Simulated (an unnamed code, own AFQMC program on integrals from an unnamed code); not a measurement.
# CHN (singlet): quantum Monte Carlo beside coupled cluster at distance N1–C2 = 3.864 Å, cc-pVDZ

Aim: compute CHN (singlet) with auxiliary-field quantum Monte Carlo on the same integrals as coupled cluster, and set the energies side by side.

The runs use the unnamed code, Gaussian basis, and an in-house AFQMC program on its integrals; all values are calculated; cc-pVDZ, frozen cores.

To be run: PBE (unrestricted); r2SCAN (unrestricted); PBE0 (unrestricted); B3LYP (unrestricted); wB97M-V (unrestricted); B2PLYP (unrestricted); CCSD(T) on RHF; CCSDT(Q) on RHF; Phaseless AFQMC, CISD trial on RHF; Phaseless AFQMC, CISD trial on RHF; Phaseless AFQMC, CISD trial on RHF; UHF; CCSD(T) on UHF; CCSDT(Q) on UHF; Phaseless AFQMC, CISD trial on UHF; Phaseless AFQMC, CISD trial on UHF; Phaseless AFQMC, CISD trial on UHF.

4 further runs of the same task are left out: 4 that didn't finish.

**1. The geometry**

The geometry derives from a PBE0/def2-TZVP stationary point (not a proven minimum). One bond is set to the value named and the two fragments are kept rigid.

3 atoms, charge 0, spin multiplicity 1.

Atoms are counted from 1 here; the program's logs count them from 0.

Bond lengths: C2–H3 1.069 Å.

**2. PBE (unrestricted)**

The input, in.yaml:

```yaml
crystal:
  periodic: [false, false, false]
  atoms:
    - {symbol: N, position_ang: [0.000000, 0.000000, 2.932242]}
    - {symbol: C, position_ang: [0.000000, 0.000000, -0.931758]}
    - {symbol: H, position_ang: [0.000000, 0.000000, -2.000483]}
basis:
  gaussian: {orbitals: cc-pVDZ}
magnetization: {spin_polarized: true, initial_magnetization: 0}
hamiltonian: {xc: {name: PBE}}
output: {orbitals: {seedname: orbitals}}
```

Started as:

```sh
$ dft run in.yaml --threads 1 --pin off --events-out ev --progress --plain --max-ram 1382MiB
```

Log, cut to the lines that bear on the results:

```text
Functional definition: PBE
  name "PBE"
  cite "Perdew, Burke & Ernzerhof, Phys. Rev. Lett. 77, 3865 (1996) doi:10.1103/PhysRevLett.77.3865"
  parent pbe
[...]
313 factors; integrals over basis functions are off by at most 7.4e-4 eV
[...]
mean field -2528.29198380 eV, -92.9130166668 hartree, gradient 4.4e-6 eV, S^2 2.995951; 4 other end points of the search recorded, 0 dependent functions left out
reference -2528.29200287 eV, -92.9130173675 hartree; 7, 7 occupied and 26, 26 virtual orbitals, 313 factors
Total energy: -2528.29200287 eV, -92.9130173675 hartree
```

Run time: 3 s. Hardware: 1 thread of Arm Neoverse V2, shared host.

From the report: ⟨S²⟩ of the determinant 2.996 (pure singlet: 0.00). The determinant is far from a pure spin state, so its energy mixes those of several spin states (harmless only where they are near-degenerate, as at dissociation).

**3. r2SCAN (unrestricted)**

in.yaml: that of step 2 with these lines changed.

```diff
@@ -9,3 +9,2 @@
 magnetization: {spin_polarized: true, initial_magnetization: 0}
-hamiltonian: {xc: {name: PBE}}
-output: {orbitals: {seedname: orbitals}}
+hamiltonian: {xc: {name: r2SCAN}}
```

Same command.

Log, cut to the lines that bear on the results:

```text
Functional definition: r2SCAN
  name "r2SCAN"
  cite "Furness, Kaplan, Ning, Perdew & Sun, J. Phys. Chem. Lett. 11, 8208 (2020) doi:10.1021/acs.jpclett.0c02405"
  cite "Furness, Kaplan, Ning, Perdew & Sun, J. Phys. Chem. Lett. 11, 9248 (2020) doi:10.1021/acs.jpclett.0c03077"
  parent r2scan
[...]
313 factors; integrals over basis functions are off by at most 7.4e-4 eV
[...]
mean field -2530.94097516 eV, -93.0103653038 hartree, gradient 1.8e-6 eV, S^2 3.002456; 2 other end points of the search recorded, 0 dependent functions left out
reference -2530.94098122 eV, -93.0103655263 hartree; 7, 7 occupied and 26, 26 virtual orbitals, 313 factors
Total energy: -2530.94098122 eV, -93.0103655263 hartree
```

Wall time 7.5 s (1 thread of Arm Neoverse V2, shared host).

From the report: ⟨S²⟩ of the determinant 3.002 (pure singlet: 0.00). The determinant is far from a pure spin state, so its energy mixes those of several spin states (harmless only where they are near-degenerate, as at dissociation).

**4. PBE0 (unrestricted)**

in.yaml: that of step 3 with these lines changed.

```diff
@@ -9,2 +9,3 @@
 magnetization: {spin_polarized: true, initial_magnetization: 0}
-hamiltonian: {xc: {name: r2SCAN}}
+hamiltonian: {xc: {name: PBE0}}
+output: {orbitals: {seedname: orbitals}}
```

Same command.

Log, cut to the lines that bear on the results:

```text
Functional definition: PBE0
  name "PBE0"
  cite "Adamo & Barone, J. Chem. Phys. 110, 6158 (1999) doi:10.1063/1.478522"
  cite "Perdew, Burke & Ernzerhof, Phys. Rev. Lett. 77, 3865 (1996) doi:10.1103/PhysRevLett.77.3865"
  parent pbe
[...]
313 factors; integrals over basis functions are off by at most 7.4e-4 eV
[...]
mean field -2529.00235921 eV, -92.9391224815 hartree, gradient 9.0e-7 eV, S^2 3.000261; 4 other end points of the search recorded, 0 dependent functions left out
reference -2529.00237331 eV, -92.9391229999 hartree; 7, 7 occupied and 26, 26 virtual orbitals, 313 factors
Total energy: -2529.00237331 eV, -92.9391229999 hartree
```

Run time: 3.7 s. Hardware: 1 thread of Arm Neoverse V2, shared host.

From the report: ⟨S²⟩ of the determinant 3.000 (pure singlet: 0.00). The determinant is far from a pure spin state, so its energy mixes those of several spin states (harmless only where they are near-degenerate, as at dissociation).

**5. B3LYP (unrestricted)**

in.yaml: that of step 4 with these lines changed.

```diff
@@ -9,3 +9,2 @@
 magnetization: {spin_polarized: true, initial_magnetization: 0}
-hamiltonian: {xc: {name: PBE0}}
-output: {orbitals: {seedname: orbitals}}
+hamiltonian: {xc: {name: B3LYP}}
```

Same command.

Log, cut to the lines that bear on the results:

```text
Functional definition: B3LYP
  name "B3LYP"
  cite "Stephens, Devlin, Chabalowski & Frisch, J. Phys. Chem. 98, 11623 (1994) doi:10.1021/j100096a001"
  cite "Becke, Phys. Rev. A 38, 3098 (1988) doi:10.1103/PhysRevA.38.3098"
  cite "Lee, Yang & Parr, Phys. Rev. B 37, 785 (1988) doi:10.1103/PhysRevB.37.785"
  cite "Vosko, Wilk & Nusair, Can. J. Phys. 58, 1200 (1980) doi:10.1139/p80-159"
[...]
313 factors; integrals over basis functions are off by at most 7.4e-4 eV
[...]
mean field -2531.77855167 eV, -93.0411456726 hartree, gradient 5.0e-6 eV, S^2 2.999207; 4 other end points of the search recorded, 0 dependent functions left out
reference -2531.77870068 eV, -93.0411511486 hartree; 7, 7 occupied and 26, 26 virtual orbitals, 313 factors
Total energy: -2531.77870068 eV, -93.0411511486 hartree
```

Run time: 3.6 s. Hardware: 1 thread of Arm Neoverse V2, shared host.

From the report: ⟨S²⟩ of the determinant 2.999 (pure singlet: 0.00). The determinant is far from a pure spin state, so its energy mixes those of several spin states (harmless only where they are near-degenerate, as at dissociation).

**6. wB97M-V (unrestricted)**

in.yaml: that of step 5 with these lines changed.

```diff
@@ -9,2 +9,3 @@
 magnetization: {spin_polarized: true, initial_magnetization: 0}
-hamiltonian: {xc: {name: B3LYP}}
+hamiltonian: {xc: {name: wB97M-V}}
+output: {orbitals: {seedname: orbitals}}
```

The command is unchanged.

Log, cut to the lines that bear on the results:

```text
Functional definition: wB97M-V
  name "wB97M-V"
  cite "Mardirossian & Head-Gordon, J. Chem. Phys. 144, 214110 (2016) doi:10.1063/1.4952647"
  cite "Becke, J. Chem. Phys. 107, 8554 (1997) doi:10.1063/1.475007"
  cite "Vydrov & Van Voorhis, J. Chem. Phys. 133, 244103 (2010) doi:10.1063/1.3521275"
  # Of w^i u^j: cxij and so on, Table III.
[...]
  gx(w, u) = 1 - cx + cx01*u + cx10*w
[...]
313 factors; integrals over basis functions are off by at most 7.4e-4 eV
89 factors; integrals over basis functions are off by at most 4.1e-5 eV
[...]
mean field -2530.88319248 eV, -93.0082418296 hartree, gradient 2.5e-6 eV, S^2 3.000403; 5 other end points of the search recorded, 0 dependent functions left out
reference -2530.88321503 eV, -93.0082426580 hartree; 7, 7 occupied and 26, 26 virtual orbitals, 313 factors
Total energy: -2530.88321503 eV, -93.0082426580 hartree
```

Wall time 16 s (1 thread of Arm Neoverse V2, shared host).

From the report: ⟨S²⟩ of the determinant 3.000 (pure singlet: 0.00). The determinant is far from a pure spin state, so its energy mixes those of several spin states (harmless only where they are near-degenerate, as at dissociation).

**7. B2PLYP (unrestricted)**

in.yaml: that of step 6 with these lines changed.

```diff
@@ -9,3 +9,3 @@
 magnetization: {spin_polarized: true, initial_magnetization: 0}
-hamiltonian: {xc: {name: wB97M-V}}
-output: {orbitals: {seedname: orbitals}}
+hamiltonian: {xc: {name: B2PLYP}}
+correlation: {electrons: outside_noble_gas}
```

Launched as before.

Log, cut to the lines that bear on the results:

```text
Functional definition: B2PLYP
  name "B2PLYP"
  cite "Grimme, J. Chem. Phys. 124, 034108 (2006) doi:10.1063/1.2148954"
  cite "Becke, Phys. Rev. A 38, 3098 (1988) doi:10.1103/PhysRevA.38.3098"
  cite "Lee, Yang & Parr, Phys. Rev. B 37, 785 (1988) doi:10.1103/PhysRevB.37.785"
[...]
313 factors; integrals over basis functions are off by at most 7.4e-4 eV
[...]
mean field -2528.42406040 eV, -92.9178703921 hartree, gradient 2.4e-6 eV, S^2 3.002657; 4 other end points of the search recorded, 0 dependent functions left out
2 core orbitals not correlated: weight in the atoms' cores, before any rotation towards them, 1.000 or more for the frozen orbitals, at most 0.000 for the correlated occupied ones
reference -2528.42415504 eV, -92.9178738703 hartree; 5, 5 occupied and 26, 26 virtual orbitals, 313 factors
second order -4.32396807 eV of doubles, -0.00000000 eV of singles
Total energy: -2529.59162642 eV, -92.9607776522 hartree
```

Wall time 4.5 s (1 thread of Arm Neoverse V2, shared host).

From the report: ⟨S²⟩ of the determinant 3.003 (pure singlet: 0.00). The determinant is far from a pure spin state, so its energy mixes those of several spin states (harmless only where they are near-degenerate, as at dissociation).

**8. CCSD(T) on RHF**

in.yaml: that of step 7 with these lines changed.

```diff
@@ -8,4 +8,3 @@
   gaussian: {orbitals: cc-pVDZ}
-magnetization: {spin_polarized: true, initial_magnetization: 0}
-hamiltonian: {xc: {name: B2PLYP}}
-correlation: {electrons: outside_noble_gas}
+magnetization: {spin_polarized: false}
+correlation: {method: ccsd_t, electrons: outside_noble_gas, hamiltonian_folder: ham}
```

The command is unchanged.

Log, cut to the lines that bear on the results:

```text
Functional definition: HF
  name "HF"
  cite "Fock, Z. Phys. 61, 126 (1930) doi:10.1007/BF01340294"
  parent pbe
[...]
313 factors; integrals over basis functions are off by at most 7.4e-4 eV
[...]
mean field -2511.30732683 eV, -92.2888420359 hartree, gradient 9.9e-6 eV, S^2 0.000000; 29 other end points of the search recorded, 0 dependent functions left out; unrestricted orbitals would lower it
[...]
determinant -2511.30732683 eV, -92.2888420359 hartree, with singles and doubles -2521.32122563 eV, -92.6568460289 hartree
[...]
second order -10.46799991 eV of doubles, -0.00000000 eV of singles
cycle   1  -7.41206282 eV  change    -2.1e0 eV  update   1.6e-1
[...]
cycle  34  -11.44826864 eV  change    4.7e-6 eV  update   4.4e-7
perturbative correction -1.81848933 eV, -0.0668282503 hartree
WARN: these amplitudes may be one of several solutions (largest doubles amplitude 0.88, level shift 13.56 eV)
WARN: in the space of 8 natural orbitals, full CI finds another state of this spin 1.201 eV below this run's state, or below the method's energy where it doesn't find this run's state
Total energy: -2524.57408481 eV, -92.7763863990 hartree
```

Wall time 3.5 s (1 thread of Arm Neoverse V2, shared host).

From the report: correlation -13.2668 eV; T1 0.063; largest double amplitude 0.88. The report flags that the cluster equations may have other roots.

This run also writes the integrals to the folder ham.

**9. CCSDT(Q) on RHF**

in.yaml: that of step 8 with these lines changed.

```diff
@@ -9,2 +9,2 @@
 magnetization: {spin_polarized: false}
-correlation: {method: ccsd_t, electrons: outside_noble_gas, hamiltonian_folder: ham}
+correlation: {method: ccsdt_q, electrons: outside_noble_gas}
```

The command is unchanged.

Log, cut to the lines that bear on the results:

```text
Functional definition: HF
  name "HF"
  cite "Fock, Z. Phys. 61, 126 (1930) doi:10.1007/BF01340294"
  parent pbe
[...]
538 factors; integrals over basis functions are off by at most 2.2e-7 eV
[...]
mean field -2511.30735849 eV, -92.2888431992 hartree, gradient 8.6e-7 eV, S^2 0.000000; 27 other end points of the search recorded, 0 dependent functions left out; unrestricted orbitals would lower it
[...]
determinant -2511.30735849 eV, -92.2888431992 hartree, with singles and doubles -2521.32126902 eV, -92.6568476234 hartree
[...]
second order -10.46805785 eV of doubles, -0.00000000 eV of singles
cycle   1  -7.41207782 eV  change    -2.1e0 eV  update   1.6e-1
[...]
cycle 167  -12.69682038 eV  change    5.8e-8 eV  update   2.4e-7
perturbative correction -0.03246492 eV, -0.0011930639 hartree
WARN: these amplitudes may be one of several solutions (largest doubles amplitude 1.02, level shift 13.56 eV)
WARN: in the space of 8 natural orbitals, full CI finds another state of this spin 1.386 eV below this run's state, or below the method's energy where it doesn't find this run's state
Total energy: -2524.03664379 eV, -92.7566358056 hartree
```

Run time: 20 s. Hardware: 1 thread of Arm Neoverse V2, shared host.

From the report: correlation -12.7293 eV; T1 0.068; largest double amplitude 1.02. The report flags that the cluster equations may have other roots.

**10. Phaseless AFQMC, CISD trial on RHF**

It reads the integrals that the CCSD(T) run on this determinant wrote.

Started as:

```sh
$ afqmc ham --method phaseless --trial cisd --walkers 60 --populations 1 --least-time 40 --time-step 0.005 --steps-per-block 50 --equilibration-blocks 40 --max-blocks 300 --target-error 0.00076 --factor-cut 1e-05 --seed 3561 --release-times 0.24,0.51,0.99,1.62,2.4 --release-step 0.03 --release-every 4 --taylor-order 6
```

Log:

```text
orbitals 31  electrons 5 5  factors 193 of 313
reference energy -92.28884204 Eh
CCSD correlation -0.42071459 Eh in 31 cycles, weight of the determinant in the CISD state 0.4675
energy of the start -92.709557 Eh
 block  time / (1/Eh)  mean weight  energy / Eh
     1     0.250  0.9981  -92.698889
     2     0.500  1.0005  -92.700797
     3     0.750  0.9990  -92.701134
     4     1.000  1.0003  -92.705105
     5     1.250  0.9994  -92.706625
     6     1.500  1.0007  -92.704545
     7     1.750  0.9990  -92.701265
     8     2.000  1.0004  -92.718095
     9     2.250  1.0008  -92.719495
    10     2.500  1.0030  -92.728935
    17     4.250  0.9997  -92.730640
    25     6.250  0.9980  -92.763531
    33     8.250  0.9999  -92.730081
    41    10.250  0.9975  -92.756950
    49    12.250  1.0007  -92.722728
    57    14.250  1.0013  -92.696052
    65    16.250  0.9984  -92.765703
    73    18.250  1.0026  -92.700625
    81    20.250  0.9982  -92.690598
    89    22.250  0.9998  -92.695586
    97    24.250  1.0036  -92.740002
   105    26.250  0.9997  -92.731840
   113    28.250  1.0022  -92.717802
   121    30.250  0.9964  -92.756491
   129    32.250  1.0040  -92.709641
   137    34.250  1.0029  -92.735229
   145    36.250  1.0015  -92.715770
   153    38.250  0.9972  -92.697241
   161    40.250  1.0022  -92.724600
   169    42.250  1.0047  -92.664154
   177    44.250  1.0010  -92.655075
   185    46.250  1.0037  -92.701960
   193    48.250  0.9991  -92.723853
   201    50.250  1.0023  -92.715540
   209    52.250  1.0004  -92.756804
   217    54.250  0.9989  -92.744810
   225    56.250  1.0008  -92.713056
   233    58.250  0.9993  -92.731391
   241    60.250  0.9999  -92.702119
   249    62.250  1.0017  -92.779528
   257    64.250  1.0012  -92.692183
   265    66.250  1.0025  -92.717242
   273    68.250  1.0047  -92.712641
   281    70.250  0.9979  -92.691662
   289    72.250  0.9828  -92.678021
   297    74.250  1.0013  -92.703803
   305    76.250  0.9983  -92.705774
   313    78.250  0.9990  -92.685368
   321    80.250  0.9992  -92.708750
   329    82.250  0.9996  -92.696809
   337    84.250  1.0027  -92.722360
blocks merged  error / Eh  count
     1  0.001374  300
     2  0.001691  150
     4  0.002090  75
     8  0.002412  37
    16  0.002402  18
    32  0.002707  9
released: time / (1/Eh)  energy / Eh  error  mean overlap
  0.24  -92.718525  0.003826  1.0023
  0.51  -92.719670  0.004642  1.0140
  0.99  -92.730886  0.005964  0.9930
  1.62  -92.729501  0.012902  0.9857
  2.40  -92.684545  0.031936  1.0584
energy -92.716838 +/- 0.002412 Eh
```

Energy -2522.9537 ± 0.0656 eV. The run doesn't count as converged. Caveats: constraint bias not in the error; error above the target; lower state; other roots.

**11. Phaseless AFQMC, CISD trial on RHF (settings varied)**

It reads the integrals that the CCSD(T) run on this determinant wrote.

Started as:

```sh
$ afqmc ham --method phaseless --trial cisd --walkers 40 --populations 1 --least-time 40 --time-step 0.04 --steps-per-block 25 --equilibration-blocks 3 --max-blocks 60 --target-error 0.00152 --factor-cut 1e-05 --seed 1732 --release-times 0.5,1,2 --release-step 0.1 --release-every 1 --taylor-order 6
```

Log:

```text
orbitals 31  electrons 5 5  factors 193 of 313
reference energy -92.28884204 Eh
CCSD correlation -0.42071459 Eh in 31 cycles, weight of the determinant in the CISD state 0.4675
energy of the start -92.709557 Eh
 block  time / (1/Eh)  mean weight  energy / Eh
     1     1.000  1.0054  -92.707671
     2     2.000  1.0428  -92.723772
     3     3.000  1.0089  -92.729012
     4     4.000  0.9813  -92.734508
     5     5.000  0.9896  -92.726000
     6     6.000  1.0020  -92.722197
     7     7.000  0.9912  -92.759268
     8     8.000  1.0028  -92.731666
     9     9.000  0.9769  -92.758487
    10    10.000  0.9767  -92.725766
    11    11.000  1.0329  -92.731567
    12    12.000  1.0141  -92.722542
    13    13.000  0.9679  -92.756631
    14    14.000  0.9836  -92.687738
    15    15.000  0.9836  -92.665690
    16    16.000  0.9513  -92.690768
    17    17.000  1.0020  -92.674959
    18    18.000  1.0036  -92.682724
    19    19.000  0.9698  -92.690636
    20    20.000  0.9957  -92.701339
    21    21.000  1.0079  -92.691302
    22    22.000  1.0311  -92.713690
    23    23.000  1.0003  -92.712984
    24    24.000  0.9888  -92.681294
    25    25.000  0.9729  -92.729072
    26    26.000  1.0013  -92.669070
    27    27.000  0.9748  -92.679621
    28    28.000  1.0065  -92.701356
    29    29.000  1.0257  -92.714981
    30    30.000  0.9910  -92.726675
    31    31.000  0.9867  -92.778185
    32    32.000  1.0459  -92.670680
    33    33.000  0.9768  -92.822648
    34    34.000  1.0385  -92.763514
    35    35.000  0.9473  -92.708314
    36    36.000  0.9907  -92.701450
    37    37.000  0.9885  -92.709120
    38    38.000  1.0148  -92.707723
    39    39.000  1.0229  -92.689470
    40    40.000  0.9904  -92.720778
    41    41.000  1.0373  -92.737312
    42    42.000  0.9759  -92.720631
    43    43.000  1.0282  -92.688772
    44    44.000  0.9526  -92.687755
    45    45.000  0.9772  -92.711557
    46    46.000  0.9712  -92.748494
    47    47.000  1.0048  -92.694275
    48    48.000  0.9901  -92.702658
    49    49.000  1.0042  -92.692980
    50    50.000  0.9942  -92.716805
    51    51.000  0.9930  -92.684088
    52    52.000  1.0366  -92.749692
    53    53.000  1.0323  -92.652362
    54    54.000  0.9591  -92.729720
    55    55.000  1.0152  -92.734279
    56    56.000  1.0045  -92.774509
    57    57.000  1.0049  -92.684057
    58    58.000  1.0296  -92.736034
    59    59.000  1.0022  -92.739435
    60    60.000  0.9926  -92.693228
    61    61.000  1.0245  -92.791778
    62    62.000  0.9537  -92.728744
    63    63.000  1.0259  -92.749271
blocks merged  error / Eh  count
     1  0.004271  60
     2  0.004107  30
     4  0.004842  15
released: time / (1/Eh)  energy / Eh  error  mean overlap
  0.50  -92.726365  0.005050  0.9710
  1.00  -92.731575  0.009408  0.9527
  2.00  -92.746675  0.014514  0.9492
energy -92.716710 +/- 0.004271 Eh
```

Energy -2522.9502 ± 0.1162 eV. The run doesn't count as converged. Caveats: constraint bias not in the error; error not settled; error above the target; lower state; other roots.

[end of part 1 of 2]
